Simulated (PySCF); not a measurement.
# M06-2X/STO-3G run of AlH3F− (SMILES [H][Al-]([H])([H])[F])

What is the vertical ionisation energy of AlH3F− at M06-2X/STO-3G? Input form: a Python script.

The calculation is run with PySCF 2.14.0.

13 further runs of the same task are left out: 1 that didn't finish, 12 set aside as unsound or not needed.

### 1 The molecule

AlH3F−: 5 atoms, total charge -1, spin state singlet. As SMILES, `[H][Al-]([H])([H])[F]`. Geometry: a GFN2-xTB relaxation, a rough one for these elements and not checked as a minimum.

Bond lengths: Al1–F2 1.696 Å, Al1–H3 1.614 Å, Al1–H4 1.615 Å, Al1–H5 1.614 Å. Angles: F2–Al1–H3 108.1°, F2–Al1–H4 108.2°, F2–Al1–H5 108.2°, H3–Al1–H4 110.7°, H3–Al1–H5 110.8°, H4–Al1–H5 110.8°.

### 2 The energy at M06-2X/STO-3G

calc.py reads:

```python
from pyscf import gto, dft

system = gto.M(
    atom='''
Al    -0.001077     0.000397    -0.070940
F      0.021618    -0.036566     3.133053
H      2.891054     0.021713    -1.039954
H     -1.463706     2.518287    -0.982336
H     -1.447889    -2.503830    -1.039803
''',
    max_memory=1860,
    basis='sto-3g',
    unit='bohr',
    verbose=4,
    charge=-1,
)

mf = dft.RKS(system, xc='m06-2x')
mf.grids.level = 5
mf.conv_tol = 1e-10
mf.kernel()
if not mf.converged:
    mf = mf.newton().run(mf.mo_coeff, mf.mo_occ)

e_final = mf.e_tot
print('Final energy', e_final)
```

Launch:

```bash
$ OMP_NUM_THREADS=1 python calc.py
```

Log:

```text
PySCF version 2.14.0

[INPUT] num. atoms = 5
[INPUT] num. electrons = 26
[INPUT] charge = -1
[INPUT] spin (= nelec alpha-beta = 2S) = 0
[INPUT] symmetry False subgroup None
[INPUT] Mole.unit = bohr
[INPUT] Symbol           X                Y                Z      unit          X                Y                Z       unit  Magmom
[INPUT]  1 Al    -0.000569923856   0.000210083353  -0.037539831343 AA   -0.001077000000   0.000397000000  -0.070940000000 Bohr   0.0
[INPUT]  2 F      0.011439752946  -0.019349893895   1.657940248205 AA    0.021618000000  -0.036566000000   3.133053000000 Bohr   0.0
[INPUT]  3 H      1.529879892339   0.011490024781  -0.550319957205 AA    2.891054000000   0.021713000000  -1.039954000000 Bohr   0.0
[INPUT]  4 H     -0.774559858687   1.332620090956  -0.519829824666 AA   -1.463706000000   2.518287000000  -0.982336000000 Bohr   0.0
[INPUT]  5 H     -0.766189862742  -1.324969776018  -0.550240051446 AA   -1.447889000000  -2.503830000000  -1.039803000000 Bohr   0.0

nuclear repulsion = 55.2259515473263
number of shells = 11
number of NR pGTOs = 51
number of NR cGTOs = 17
basis = sto-3g
ecp = {}

******** <class 'pyscf.dft.rks.RKS'> ********
method = RKS
initial guess = minao
damping factor = 0
level_shift factor = 0
DIIS = <class 'pyscf.scf.diis.CDIIS'>
diis_start_cycle = 1
diis_space = 8
diis_damp = 0
SCF conv_tol = 1e-10
SCF conv_tol_grad = None
SCF max_cycles = 50
direct_scf = True
direct_scf_tol = 1e-13
XC library pyscf.dft.libxc version 7.0.0
    S. Lehtola, C. Steigemann, M. J.T. Oliveira, and M. A.L. Marques.,  SoftwareX 7, 1–5 (2018)
XC functionals = m06-2x
    Y. Zhao and D. G. Truhlar.,  Theor. Chem. Acc. 120, 215 (2008)
    Y. Zhao and D. G. Truhlar.,  Theor. Chem. Acc. 120, 215 (2008)
radial grids:
    Treutler-Ahlrichs [JCP 102, 346 (1995); DOI:10.1063/1.469408] (M4) radial grids

becke partition: Becke, JCP 88, 2547 (1988); DOI:10.1063/1.454033
pruning grids: <function nwchem_prune>
grids dens level: 5
symmetrized grids: False
atomic radii adjust function: <function treutler_atomic_radii_adjust>
small_rho_cutoff = 0
Set gradient conv threshold to 1e-05
Initial guess from minao.
tot grids = 157552
init E= -339.189725684752
  HOMO = -0.319314811448213  LUMO = 0.186884237786067  gap/eV = 13.77438
cycle= 1 E= -339.540881572554  delta_E= -0.351  |g|= 0.309  |ddm|= 2.07
  HOMO = 0.201785767738683  LUMO = 0.647226905275863  gap/eV = 12.12107
cycle= 2 E= -339.583925597706  delta_E= -0.043  |g|= 0.164  |ddm|= 0.92
  HOMO = 0.0802764704283093  LUMO = 0.671731128822975  gap/eV = 16.09430
cycle= 3 E= -339.594553074757  delta_E= -0.0106  |g|= 0.0103  |ddm|= 0.288
  HOMO = 0.075352165465083  LUMO = 0.67347650406098  gap/eV = 16.27579
cycle= 4 E= -339.594635716976  delta_E= -8.26e-05  |g|= 0.00138  |ddm|= 0.0318
  HOMO = 0.0760968790819695  LUMO = 0.673486818511778  gap/eV = 16.25581
cycle= 5 E= -339.594636552237  delta_E= -8.35e-07  |g|= 0.000249  |ddm|= 0.00289
  HOMO = 0.0760962011782813  LUMO = 0.673421993811927  gap/eV = 16.25406
cycle= 6 E= -339.594636589312  delta_E= -3.71e-08  |g|= 3.33e-05  |ddm|= 0.000673
  HOMO = 0.0760801533849196  LUMO = 0.673432611257043  gap/eV = 16.25479
cycle= 7 E= -339.59463658996  delta_E= -6.48e-10  |g|= 2.44e-06  |ddm|= 8.14e-05
  HOMO = 0.0760768537471293  LUMO = 0.673433498706434  gap/eV = 16.25490
cycle= 8 E= -339.594636589963  delta_E= -3.18e-12  |g|= 1.16e-07  |ddm|= 5.06e-06
  HOMO = 0.0760770034543904  LUMO = 0.673433447824891  gap/eV = 16.25490
Extra cycle  E= -339.594636589963  delta_E= 1.14e-13  |g|= 3.7e-08  |ddm|= 2.56e-07
converged SCF energy = -339.594636589963
Final energy -339.59463658996305
```

Wall time 2.6 s (1 thread of Arm Neoverse V2, shared host); peak memory 0.19 GiB.

### 3 Doublet neutral AlH3F

input.xyz reads:

```xyz
5
AlFH3
Al    -0.000570     0.000210    -0.037540
F      0.011440    -0.019350     1.657940
H      1.529880     0.011490    -0.550320
H     -0.774560     1.332620    -0.519830
H     -0.766190    -1.324970    -0.550240
```

input.py reads:

```python
from pyscf import gto, dft

mol = gto.M(
    atom='input.xyz',
    max_memory=1860,
    basis='sto-3g',
    verbose=4,
    spin=1,
)

ks = dft.UKS(mol)
ks.xc = 'm06-2x'
ks.grids.level = 5
ks.conv_tol = 1e-10
ks.kernel()
if not ks.converged:
    ks = ks.newton().run(ks.mo_coeff, ks.mo_occ)

e_final = ks.e_tot
print('E(%s) = %.9f' % ('M06-2X', e_final))
```

Launch:

```bash
$ OMP_NUM_THREADS=1 python input.py
```

Log:

```text
PySCF version 2.14.0

[INPUT] num. atoms = 5
[INPUT] num. electrons = 25
[INPUT] charge = 0
[INPUT] spin (= nelec alpha-beta = 2S) = 1
[INPUT] symmetry False subgroup None
[INPUT] Mole.unit = angstrom
[INPUT] Symbol           X                Y                Z      unit          X                Y                Z       unit  Magmom
[INPUT]  1 Al    -0.000570000000   0.000210000000  -0.037540000000 AA   -0.001077143891   0.000396842486  -0.070940318716 Bohr   0.0
[INPUT]  2 F      0.011440000000  -0.019350000000   1.657940000000 AA    0.021618466865  -0.036566200510   3.133052530961 Bohr   0.0
[INPUT]  3 H      1.529880000000   0.011490000000  -0.550320000000 AA    2.891054203450   0.021712953171  -1.039954080871 Bohr   0.0
[INPUT]  4 H     -0.774560000000   1.332620000000  -0.519830000000 AA   -1.463706267043   2.518286828118  -0.982336331333 Bohr   0.0
[INPUT]  5 H     -0.766190000000  -1.324970000000  -0.550240000000 AA   -1.447889259381  -2.503830423265  -1.039802902781 Bohr   0.0

nuclear repulsion = 55.2259527091133
number of shells = 11
number of NR pGTOs = 51
number of NR cGTOs = 17
basis = sto-3g
ecp = {}

******** <class 'pyscf.dft.uks.UKS'> ********
method = UKS
initial guess = minao
damping factor = 0
level_shift factor = 0
DIIS = <class 'pyscf.scf.diis.CDIIS'>
diis_start_cycle = 1
diis_space = 8
diis_damp = 0
SCF conv_tol = 1e-10
SCF conv_tol_grad = None
SCF max_cycles = 50
direct_scf = True
direct_scf_tol = 1e-13
number electrons alpha = 13  beta = 12
XC library pyscf.dft.libxc version 7.0.0
    S. Lehtola, C. Steigemann, M. J.T. Oliveira, and M. A.L. Marques.,  SoftwareX 7, 1–5 (2018)
XC functionals = m06-2x
    Y. Zhao and D. G. Truhlar.,  Theor. Chem. Acc. 120, 215 (2008)
    Y. Zhao and D. G. Truhlar.,  Theor. Chem. Acc. 120, 215 (2008)
radial grids:
    Treutler-Ahlrichs [JCP 102, 346 (1995); DOI:10.1063/1.469408] (M4) radial grids

becke partition: Becke, JCP 88, 2547 (1988); DOI:10.1063/1.454033
pruning grids: <function nwchem_prune>
grids dens level: 5
symmetrized grids: False
atomic radii adjust function: <function treutler_atomic_radii_adjust>
small_rho_cutoff = 0
Set gradient conv threshold to 1e-05
tot grids = 157552
init E= -339.189725677104
[... the frontier-level lines of each cycle are left out ...]


cycle= 1 E= -339.462280829554  delta_E= -0.273  |g|= 0.283  |ddm|= 1.48
cycle= 2 E= -339.277827306163  delta_E= 0.184  |g|= 0.643  |ddm|= 1.47
cycle= 3 E= -339.57815675423  delta_E= -0.3  |g|= 0.116  |ddm|= 0.793
cycle= 4 E= -339.588003160604  delta_E= -0.00985  |g|= 0.0318  |ddm|= 0.134
cycle= 5 E= -339.588864762752  delta_E= -0.000862  |g|= 0.0115  |ddm|= 0.0469
cycle= 6 E= -339.588982458  delta_E= -0.000118  |g|= 0.00748  |ddm|= 0.0233
cycle= 7 E= -339.589031156213  delta_E= -4.87e-05  |g|= 0.00298  |ddm|= 0.0127
cycle= 8 E= -339.589040522425  delta_E= -9.37e-06  |g|= 0.000137  |ddm|= 0.00785
cycle= 9 E= -339.589040609202  delta_E= -8.68e-08  |g|= 0.000107  |ddm|= 0.000851
cycle= 10 E= -339.589040660495  delta_E= -5.13e-08  |g|= 6.6e-05  |ddm|= 0.000566
cycle= 11 E= -339.589040684952  delta_E= -2.45e-08  |g|= 6.57e-05  |ddm|= 0.000285
cycle= 12 E= -339.58904076747  delta_E= -8.25e-08  |g|= 6.69e-05  |ddm|= 0.000956
cycle= 13 E= -339.589040244047  delta_E= 5.23e-07  |g|= 6.48e-05  |ddm|= 0.00634
cycle= 14 E= -339.589039976441  delta_E= 2.68e-07  |g|= 6.16e-05  |ddm|= 0.00358
cycle= 15 E= -339.589038824589  delta_E= 1.15e-06  |g|= 4.38e-05  |ddm|= 0.0207
cycle= 16 E= -339.589038418612  delta_E= 4.06e-07  |g|= 2.31e-05  |ddm|= 0.0144
cycle= 17 E= -339.589038325373  delta_E= 9.32e-08  |g|= 1.2e-05  |ddm|= 0.01
cycle= 18 E= -339.589038324565  delta_E= 8.08e-10  |g|= 1.58e-05  |ddm|= 0.00058
cycle= 19 E= -339.589038324774  delta_E= -2.09e-10  |g|= 4.17e-06  |ddm|= 0.000434
cycle= 20 E= -339.589038324802  delta_E= -2.77e-11  |g|= 1.32e-06  |ddm|= 9.84e-05
Extra cycle  E= -339.589038324802  delta_E= -2.27e-13  |g|= 1.6e-06  |ddm|= 5.59e-06
converged SCF energy = -339.589038324802  <S^2> = 0.76277651  2S+1 = 2.012736
E(M06-2X) = -339.589038325
```

It took 9.3 s on 1 thread of Arm Neoverse V2, shared host; peak memory 0.21 GiB.

### 4 Summary of results

Level: M06-2X/STO-3G.

| quantity | value |
| --- | --- |
| singlet AlH3F−: total energy | -339.59464 Eh |
| singlet AlH3F−: HOMO energy | 2.07 eV |
| singlet AlH3F−: LUMO energy | 18.33 eV |
| singlet AlH3F−: HOMO–LUMO gap (to an unbound level, set by the basis) | 16.25 eV |
| doublet neutral AlH3F: total energy | -339.58904 Eh |
| doublet neutral AlH3F: dipole moment | 1.52 D |
| doublet neutral AlH3F: HOMO energy (highest over α and β) | -6.06 eV |
| doublet neutral AlH3F: LUMO energy (lowest over α and β) | -2.40 eV |
| doublet neutral AlH3F: ⟨S²⟩ | 0.763 |
| vertical detachment energy (to the doublet neutral) | 0.152 eV |

**Reading.** The vertical ionisation energy comes to 0.15 eV (14.7 kJ/mol). The negative HOMO energy of the first species, -2.07 eV, lies 2.22 eV below that difference. In a minimal basis such a difference can be off by several eV, whatever the method. The HOMO (singlet AlH3F−) lies at positive energy, 2.07 eV; only total energies tell whether the electron is bound. Mulliken charges (doublet neutral AlH3F) run from -0.28 on H5 to +0.71 on Al1; they depend strongly on the basis.
